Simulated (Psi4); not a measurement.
**CH3F (fluoromethane): PBE/def2-TZVPP**

Aim: the energy change on altering one bond length of CH3F (fluoromethane) at PBE/def2-TZVPP, from 2 runs. 

The results are computed with Psi4 1.11.

3 further runs of the same task are left out: 2 that didn't finish, 1 set aside as unsound or not needed.

**What was measured.**

NIST CCCBDB quotes, for the gas: dipole moment 1.85 D.

How close the calculation comes is told below.

**1. The molecule**

CH3F: 5 atoms, total charge 0, spin state singlet. SMILES: `CF`. The shape is that of a PBE0-D4/def2-TZVP optimisation.

Bond lengths: C1–F2 1.376 Å, C1–H3 1.092 Å, C1–H4 1.092 Å, C1–H5 1.092 Å. Angles: F2–C1–H3 109.1°, F2–C1–H4 109.1°, F2–C1–H5 109.1°, H3–C1–H4 109.9°, H3–C1–H5 109.9°, H4–C1–H5 109.9°.

**2. A single-point energy at PBE/def2-TZVPP**

Contents of ch3f.py:

```python
import psi4

psi4.set_memory('1600 MB')
psi4.set_num_threads(1)
psi4.set_output_file('ch3f.out', False)

mol = psi4.geometry("""
0 1
C     -0.09580911     0.06217199     0.01473986
F      2.06754935    -1.34265041    -0.31860782
H     -1.73609139    -1.18466931    -0.10960412
H     -0.19804330     1.50422200    -1.45886857
H     -0.03741658     0.96092573     1.87215167
units bohr
symmetry c1
no_reorient
no_com
""")

options = {'puream': True, 'e_convergence': 1e-09, 'd_convergence': 1e-08, 'scf_type': 'pk', 'dft_radial_points': 99, 'dft_spherical_points': 590}
psi4.set_options(options)

result = psi4.energy("pbe/def2-TZVPP")
print(f'total energy {result:.8f} hartree = {result * 27.211386:.5f} eV')
for k, v in sorted(psi4.core.scalar_variables().items()):
    print(f'{k:45s} {v:18.10f}')
```

The run is started by

```sh
$ python ch3f.py
```

ch3f.out:

```text
[...]
  Running in c1 symmetry.
[...]
  Nuclear repulsion =   37.451250130287576
[...]
  Multiplicity = 1
[...]
  Nalpha       = 9
  Nbeta        = 9
[...]
    Number of basis functions: 104
[...]
   @RKS iter   1:  -139.46489897698228   -2.18192e-01   5.96919e-03 DIIS/ADIIS
[...]
   @RKS iter   9:  -139.64756886795223   -1.48361e-11   3.92186e-09 DIIS
[...]
    Orbital Energies [Eh]
    ---------------------
    Doubly Occupied:
       1A    -24.237532     2A     -9.948724     3A     -1.091758
       4A     -0.632560     5A     -0.439637     6A     -0.426900
       7A     -0.426883     8A     -0.291951     9A     -0.291943
[...]
  @RKS Final Energy:  -139.64756886795223
   => Energetics <=
    Nuclear Repulsion Energy =             37.4512501302875762
    One-Electron Energy =                -266.6012515013601387
    Two-Electron Energy =                 106.3446627015326840
    DFT Exchange-Correlation Energy =     -16.8422301984123521
    Empirical Dispersion Energy =           0.0000000000000000
    VV10 Nonlocal Energy =                  0.0000000000000000
    Total Energy =                       -139.6475688679522307
[...]
 Multipole Moments:
 ------------------------------------------------------------------------------------
     Multipole            Electronic (a.u.)      Nuclear  (a.u.)        Total (a.u.)
 ------------------------------------------------------------------------------------
 L = 1.  Multiply by 2.5417464519 to convert [e a0] to [Debye]
 Dipole X            :        -16.6073196           16.0615382           -0.5457814
 Dipole Y            :         10.7847372          -10.4303433            0.3543938
 Dipole Z            :          2.5594516           -2.4753522            0.0840994
 Magnitude           :                                                    0.6561593
[...]
```

On the terminal:

```text
total energy -139.64756887 hartree = -3800.00390 eV
CURRENT ENERGY                                   -139.6475688680
CURRENT REFERENCE ENERGY                         -139.6475688680
DD SOLVATION ENERGY                                 0.0000000000
DFT FUNCTIONAL TOTAL ENERGY                      -139.6475688680
DFT TOTAL ENERGY                                 -139.6475688680
DFT VV10 ENERGY                                     0.0000000000
DFT XC ENERGY                                     -16.8422301984
GRID ELECTRONS ALPHA                                9.0000000194
GRID ELECTRONS BETA                                 9.0000000194
GRID ELECTRONS TOTAL                               18.0000000389
NUCLEAR REPULSION ENERGY                           37.4512501303
ONE-ELECTRON ENERGY                              -266.6012515014
PCM POLARIZATION ENERGY                             0.0000000000
PE ENERGY                                           0.0000000000
SCF ITERATION ENERGY                             -139.6475688680
SCF ITERATIONS                                      9.0000000000
SCF TOTAL ENERGY                                 -139.6475688680
TWO-ELECTRON ENERGY                               106.3446627015
XC GRID RADIAL POINTS                              99.0000000000
XC GRID SPHERICAL POINTS                          590.0000000000
XC GRID TOTAL POINTS                           281429.0000000000
```

Run time: 19 s. Hardware: 1 thread of AMD EPYC 7R43 (Zen 3), shared host; peak memory 0.63 GiB.

**3. The distorted shape: energy and forces at PBE/def2-TZVPP**

Contents of ch3f.py:

```python
import psi4

psi4.set_memory(1600000000)
psi4.set_num_threads(1)
psi4.set_output_file('ch3f.out', False)

geom = psi4.geometry("""
0 1
C     -0.06514075    -0.37041845     0.45679594
F      2.09821772    -1.77524085     0.12344825
H     -1.70542303    -1.61725974     0.33245196
H     -0.19804330     1.50422200    -1.45886857
H     -0.00674821     0.52833530     2.31420775
units bohr
symmetry c1
""")

psi4.set_options({
    'puream': True,
    'e_convergence': 1e-09,
    'd_convergence': 1e-08,
    'scf_type': 'pk',
    'dft_radial_points': 99,
    'dft_spherical_points': 590,
})

e = psi4.gradient('pbe/def2-TZVPP')
print('gradient / Eh bohr^-1')
print(e.np.round(6))
```

The run is started by

```sh
$ python ch3f.py
```

ch3f.out:

```text
[...]
  Running in c1 symmetry.
[...]
  Nuclear repulsion =   36.431437632319401
[...]
  Multiplicity = 1
[...]
  Nalpha       = 9
  Nbeta        = 9
[...]
    Number of basis functions: 104
[...]
   @RKS iter   1:  -139.43516843757203   -2.55844e-01   5.76007e-03 DIIS/ADIIS
[...]
   @RKS iter  10:  -139.61447182379652   -3.33671e-11   8.52411e-09 DIIS
[...]
    Orbital Energies [Eh]
    ---------------------
    Doubly Occupied:
       1A    -24.248562     2A     -9.977780     3A     -1.100210
       4A     -0.621171     5A     -0.445497     6A     -0.432645
       7A     -0.404493     8A     -0.298518     9A     -0.281170
[...]
  @RKS Final Energy:  -139.61447182379652
   => Energetics <=
    Nuclear Repulsion Energy =             36.4314376323194011
    One-Electron Energy =                -264.5174286424835941
    Two-Electron Energy =                 105.2177630550179970
    DFT Exchange-Correlation Energy =     -16.7462438686503177
    Empirical Dispersion Energy =           0.0000000000000000
    VV10 Nonlocal Energy =                  0.0000000000000000
    Total Energy =                       -139.6144718237965208
[...]
 Multipole Moments:
 ------------------------------------------------------------------------------------
     Multipole            Electronic (a.u.)      Nuclear  (a.u.)        Total (a.u.)
 ------------------------------------------------------------------------------------
 L = 1.  Multiply by 2.5417464519 to convert [e a0] to [Debye]
 Dipole X            :          2.5638721           -3.0752392           -0.5113671
 Dipole Y            :         -1.9453025            2.1897627            0.2444602
 Dipole Z            :         -0.0916553            0.2652844            0.1736292
 Magnitude           :                                                    0.5927935
[...]
  -Total Gradient:
     Atom            X                  Y                   Z
    ------   -----------------  -----------------  -----------------
       1        0.000695152712    -0.048577328718     0.051928006814
       2       -0.001661940979    -0.000429226969     0.001892659665
       3        0.004158437325    -0.000525595631     0.005566813262
       4       -0.002303928433     0.056416146337    -0.059102396286
       5       -0.000887439979    -0.006884009037    -0.000285311060
[...]
```

On the terminal:

```text
gradient / Eh bohr^-1
[[ 0.000695 -0.048577  0.051928]
 [-0.001662 -0.000429  0.001893]
 [ 0.004158 -0.000526  0.005567]
 [-0.002304  0.056416 -0.059102]
 [-0.000887 -0.006884 -0.000285]]
```

Wall time 26 s (1 thread of AMD EPYC 7R43 (Zen 3), shared host); peak memory 0.63 GiB.

**4. What came out**

At PBE/def2-TZVPP:

| quantity | value |
| --- | --- |
| first shape: total energy | -139.64757 Eh |
| first shape: dipole moment | 1.67 D |
| first shape: HOMO energy | -7.94 eV |
| first shape: LUMO energy | 0.83 eV |
| first shape: HOMO–LUMO gap | 8.77 eV |
| distorted shape: total energy | -139.61447 Eh |
| distorted shape: dipole moment | 1.51 D |
| distorted shape: HOMO energy | -7.65 eV |
| distorted shape: LUMO energy | -0.20 eV |
| distorted shape: HOMO–LUMO gap | 7.45 eV |
| distorted shape: largest force on an atom | 4.203 eV/Å |
| energy change with the C1–H4 bond stretched from 1.092 to 1.420 Å | 0.901 eV |

What this shows: With the C1–H4 bond stretched from 1.092 to 1.420 Å the energy rises by 0.90 eV (20.8 kcal/mol). The first shape isn't relaxed at this level, so the change isn't measured from a minimum. The measured dipole moment is 1.85 D (NIST CCCBDB); the computed value is 0.18 D (10 %) too low.
